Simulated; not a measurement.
# CHNSi+ (doublet): correlated methods under varied settings, part 2 of 2

Gaussian basis; the settings change from run to run.

**7. HF/def2-SVP**

Input file in.yaml:

```yaml
crystal:
  periodic: [false, false, false]
  atoms:
    - {symbol: C, position_ang: [0.000003, -0.203741, 0.797438]}
    - {symbol: N, position_ang: [-0.000006, -0.103756, -0.408858]}
    - {symbol: Si, position_ang: [0.000001, -0.087034, -2.085648]}
    - {symbol: H, position_ang: [0.000003, 0.394532, 1.697068]}
basis:
  gaussian: {orbitals: def2-SVP}
total_charge: 1
magnetization: {spin_polarized: false, initial_magnetization: 1}
hamiltonian: {xc: hf}
accuracy: high
output: {forces: true, orbitals: {seedname: orbitals}}
```

Command:

```bash
dft run in.yaml --threads 1 --pin off --events-out ev --progress --plain --max-ram 2393MiB
```

Log, cut to the lines that bear on the results:

```text
Functional definition: HF
  name "HF"
  cite "Fock, Z. Phys. 61, 126 (1930) doi:10.1007/BF01340294"
  parent pbe
[...]
991 factors; integrals over basis functions are off by at most 3.6e-9 eV
[...]
mean field -10376.30149398 eV, -381.3220465941 hartree, gradient 2.1e-8 eV, S^2 0.750000; 3 other end points of the search recorded, 0 dependent functions left out
[...]
reference -10376.30149398 eV, -381.3220465941 hartree; 14, 13 occupied and 37, 38 virtual orbitals, 991 factors
Total energy: -10376.30149398 eV, -381.3220465941 hartree
Atom 0 at     0.000003    -0.203741     0.797438 Å, force     0.000001    -0.812893     0.111115 eV/Å
Atom 1 at    -0.000006    -0.103756    -0.408858 Å, force     0.000020     0.381087    -1.688395 eV/Å
Atom 2 at     0.000001    -0.087034    -2.085648 Å, force    -0.000015    -0.034344     1.487136 eV/Å
Atom 3 at     0.000003     0.394532     1.697068 Å, force    -0.000006     0.466150     0.090144 eV/Å
Dipole moment:     0.000003     0.127595    -0.051971 e Å
```

Run time: 4.5 s. Hardware: 1 thread of Intel Xeon at 2.50GHz, shared host.

**8. CCSD on ROHF/6-31G**

Edit in.yaml of step 7 so:

```diff
@@ -8,7 +8,6 @@
 basis:
-  gaussian: {orbitals: def2-SVP}
+  gaussian: {orbitals: 6-31G}
 total_charge: 1
 magnetization: {spin_polarized: false, initial_magnetization: 1}
-hamiltonian: {xc: hf}
-accuracy: high
-output: {forces: true, orbitals: {seedname: orbitals}}
+correlation: {method: ccsd, electrons: valence, diis_vectors: 4}
+output: {forces: true}
```

The command is unchanged.

Log, cut to the lines that bear on the results:

```text
Functional definition: HF
  name "HF"
  cite "Fock, Z. Phys. 61, 126 (1930) doi:10.1007/BF01340294"
  parent pbe
[...]
431 factors; integrals over basis functions are off by at most 2.5e-4 eV
[...]
mean field -10378.73987805 eV, -381.4116555557 hartree, gradient 2.3e-6 eV, S^2 0.750000; 6 other end points of the search recorded, 0 dependent functions left out
[...]
determinant -10378.73987805 eV, -381.4116555557 hartree, with singles and doubles -10385.44345935 eV, -381.6580076247 hartree
determinant -10377.94635749 eV, -381.3824942132 hartree, with singles and doubles -10385.00357182 eV, -381.6418420562 hartree
determinant -10378.73987805 eV, -381.4116555557 hartree, with singles and doubles -10385.44601115 eV, -381.6581014018 hartree
determinant -10377.94635749 eV, -381.3824942132 hartree, with singles and doubles -10385.00389171 eV, -381.6418538119 hartree
7 core orbitals not correlated: weight in the atoms' cores, before any rotation towards them, 1.000 or more for the frozen orbitals, at most 0.000 for the correlated occupied ones
reference -10378.73987805 eV, -381.4116555557 hartree; 7, 6 occupied and 19, 20 virtual orbitals, 431 factors
second order -5.87958463 eV of doubles, -0.07066974 eV of singles
cycle   1  -6.70613562 eV  change   -2.5e-6 eV  update   1.9e-6
[...]
cycle   3  -6.70613875 eV  change   -4.5e-7 eV  update   4.6e-7
WARN: the results are in doubt because among natural orbitals full CI differs from the method by -0.090 eV
[...]
Total energy: -10385.44601680 eV, -381.6581016091 hartree
Atom 0 at     0.000003    -0.203741     0.797438 Å, force    -0.000013     0.284453     0.145541 eV/Å
Atom 1 at    -0.000006    -0.103756    -0.408858 Å, force     0.000008    -0.264567     2.824009 eV/Å
Atom 2 at     0.000001    -0.087034    -2.085648 Å, force     0.000004     0.033186    -3.467785 eV/Å
Atom 3 at     0.000003     0.394532     1.697068 Å, force     0.000002    -0.053072     0.498235 eV/Å
Dipole moment:     0.000003     0.116544     0.238766 e Å
In doubt: among natural orbitals full CI differs from the method by -0.090 eV
```

It took 9.5 s on 1 thread of Intel Xeon at 2.50GHz, shared host.

From the report: correlation -6.7061 eV; T1 0.062; largest double amplitude 0.10. The program marks this result as in doubt; its last lines say why.

**9. CISD/def2-mTZVP**

Edit in.yaml of step 8 so:

```diff
@@ -8,6 +8,5 @@
 basis:
-  gaussian: {orbitals: 6-31G}
+  gaussian: {orbitals: def2-mTZVP, fitting: {mean_field: def2-universal-jkfit}}
 total_charge: 1
 magnetization: {spin_polarized: false, initial_magnetization: 1}
-correlation: {method: ccsd, electrons: valence, diis_vectors: 4}
-output: {forces: true}
+correlation: {active_space: {ras: {orbitals: [6, 1, 49], electrons: 13, max_holes: 2, max_particles: 2}, fixed_orbitals: true}}
```

The command is unchanged.

Log:

```text
Functional definition: HF
  name "HF"
  cite "Fock, Z. Phys. 61, 126 (1930) doi:10.1007/BF01340294"
  parent pbe
  exchange = exact_x
  correlation = 0
298 factors; integrals over basis functions are off by at most 4.0e-1 eV
mean field evaluation 1: about -10374.8512 eV, gradient 5.4e1 eV
mean field evaluation 2: about -10376.6517 eV, gradient 4.4e1 eV
mean field evaluation 4: about -10381.5122 eV, gradient 1.9e0 eV
mean field evaluation 8: about -10381.5936 eV, gradient 1.8e-1 eV
mean field evaluation 16: about -10381.0463 eV, gradient 1.3e0 eV
mean field -10381.59381066 eV, -381.5165356446 hartree, gradient 1.2e-6 eV, S^2 0.750000; 3 other end points of the search recorded, 0 dependent functions left out
reference -10381.59381066 eV, -381.5165356446 hartree; 14, 13 occupied and 49, 50 virtual orbitals, 298 factors
state -10390.39778129 eV, -381.8400755978 hartree
Total energy: -10390.39778129 eV, -381.8400755978 hartree
```

It took 36 s on 1 thread of Intel Xeon at 2.50GHz, shared host.

From the report: 224,966 determinants.

**10. CCSDT(Q)/B on ROHF/STO-3G**

Input file in.yaml:

```yaml
crystal:
  periodic: [false, false, false]
  atoms:
    - {symbol: C, position_ang: [0.000003, -0.203741, 0.797438]}
    - {symbol: N, position_ang: [-0.000006, -0.103756, -0.408858]}
    - {symbol: Si, position_ang: [0.000001, -0.087034, -2.085648]}
    - {symbol: H, position_ang: [0.000003, 0.394532, 1.697068]}
basis:
  gaussian: {orbitals: STO-3G}
total_charge: 1
magnetization: {spin_polarized: false, initial_magnetization: 1}
correlation: {method: ccsdt_q_b, electrons: outside_noble_gas}
output: {forces: true}
```

Same command.

Log, cut to the lines that bear on the results:

```text
Functional definition: HF
  name "HF"
  cite "Fock, Z. Phys. 61, 126 (1930) doi:10.1007/BF01340294"
  parent pbe
[...]
344 factors; integrals over basis functions are off by at most 3.0e-8 eV
[...]
mean field -10260.09401855 eV, -377.0515006401 hartree, gradient 2.6e-6 eV, S^2 0.750000; 6 other end points of the search recorded, 0 dependent functions left out
[...]
determinant -10260.09401855 eV, -377.0515006401 hartree, with singles and doubles -10265.37754090 eV, -377.2456665053 hartree
determinant -10259.38817994 eV, -377.0255615496 hartree, with singles and doubles -10265.03483244 eV, -377.2330722016 hartree
determinant -10260.09401855 eV, -377.0515006401 hartree, with singles and doubles -10265.38068190 eV, -377.2457819350 hartree
determinant -10259.38817994 eV, -377.0255615496 hartree, with singles and doubles -10265.03601562 eV, -377.2331156828 hartree
[...]
7 core orbitals not correlated: weight in the atoms' cores, before any rotation towards them, 1.000 or more for the frozen orbitals, at most 0.000 for the correlated occupied ones
reference -10260.09401855 eV, -377.0515006401 hartree; 7, 6 occupied and 6, 7 virtual orbitals, 344 factors
second order -4.20420563 eV of doubles, -0.07106696 eV of singles
cycle   1  -4.49989662 eV  change   -2.2e-1 eV  update   1.5e-1
[...]
cycle  20  -5.50665705 eV  change   -2.2e-7 eV  update   3.2e-7
perturbative correction -0.02636014 eV, -0.0009687175 hartree
[...]
Total energy: -10265.62703574 eV, -377.2548352716 hartree
Atom 0 at     0.000003    -0.203741     0.797438 Å, force     0.000010    -0.634081     1.495331 eV/Å
Atom 1 at    -0.000006    -0.103756    -0.408858 Å, force    -0.000016     0.019287    -0.603745 eV/Å
Atom 2 at     0.000001    -0.087034    -2.085648 Å, force     0.000003    -0.030746    -2.574725 eV/Å
Atom 3 at     0.000003     0.394532     1.697068 Å, force     0.000002     0.645540     1.683139 eV/Å
Dipole moment:     0.000001     0.090168     0.102513 e Å
```

Run time: 38 s. Hardware: 1 thread of Intel Xeon at 2.50GHz, shared host; peak memory 0.33 GiB.

From the report: correlation -5.5330 eV; T1 0.070; largest double amplitude 0.12.

**11. All runs side by side**

Where basis and cores are those of an earlier UCCSDT(Q)/cc-pVDZ run (-10391.2072 eV), and the state is the same kind, the miss against it is given. † marks a result that the program doubts.

```
                                         level         correlated  functions  energy (eV)  from UCCSDT(Q) (meV)   time
MRCISD+Q(1,5)/6-31G (mean of several states) †  outside noble gas         33  -10384.6622                        7.5 s
                            MP2 on ROHF/6-31G*                all         51  -10389.7731                        6.5 s
                      BCCD(T) on ROHF/def2-SVP  outside noble gas         51  -10386.4601                          8 s
                                  CISD/cc-pVDZ  outside noble gas         51  -10389.5606                1646.5   31 s
             CCSD/cc-pVDZ (on r2SCAN orbitals)  outside noble gas         51  -10390.6075                         20 s
                                   HF/def2-SVP                            51  -10376.3015                        4.5 s
                          CCSD on ROHF/6-31G †            valence         33  -10385.4460                        9.5 s
                               CISD/def2-mTZVP  outside noble gas         63  -10390.3978                         36 s
                     CCSDT(Q)/B on ROHF/STO-3G  outside noble gas         20  -10265.6270                         38 s
```

**12. Summary of results**

This closing draws on all 2 parts.

| quantity | value |
| --- | --- |
| runs | 9 |
| quickest | HF/def2-SVP, 4.5 s |
| slowest | CCSDT(Q)/B on ROHF/STO-3G, 38 s |

What this shows: Total energies in different bases, with other cores or another treatment of relativity can't be set against each other. CCSDT(Q)/B on ROHF/STO-3G took 8 times as long as HF/def2-SVP; the jobs differ in more than the method.
